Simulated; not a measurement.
## Direct gap at Γ of rock-salt ScN: levels of theory against measurement

Reference value: 3.75 eV (measured, temperature not stated, no zero-point or thermal correction, not to be mixed up with the smaller direct gap at X, measured at about 2.15 eV; as tabulated in Mu et al. (2021), arXiv:2105.07323).

```
level (code)                   value (eV)  difference (eV)
-----------------------------  ----------  ---------------
BLYP                        2.40            -1.35
RPBE                        2.48            -1.27
r²SCAN                      2.81            -0.94
B3LYP (VWN-RPA form)        4.00            +0.25
HSE06                       3.74            -0.01
PBE0                        4.44            +0.69
r²SCAN0                     4.73            +0.98
r²SCANh                     3.56            -0.19
Hartree–Fock               11.72            +7.97
```

By size of difference (close neighbours can't be ranked, for doubts on the reference and the settings, and for temperature and zero-point motion): HSE06 (-0.01 eV), r²SCANh (-0.19 eV), B3LYP (VWN-RPA form) (+0.25 eV), PBE0 (+0.69 eV), r²SCAN (-0.94 eV), r²SCAN0 (+0.98 eV), RPBE (-1.27 eV), BLYP (-1.35 eV). Hartree–Fock (+7.97 eV) misses by most.

Density-functional values are differences of (generalised) Kohn–Sham levels of a static lattice; semilocal ones lie below quasiparticle gaps as a rule. Measured values hold zero-point and thermal shifts unless a correction is named.  Values are at the measured cell. Cutoffs and k meshes differ between the levels. The program's density-functional and Hartree–Fock values are scalar-relativistic unless marked +SOC, with PAW data made under PBE.

Differences are worked out from the printed values.

The program is a first-principles code.
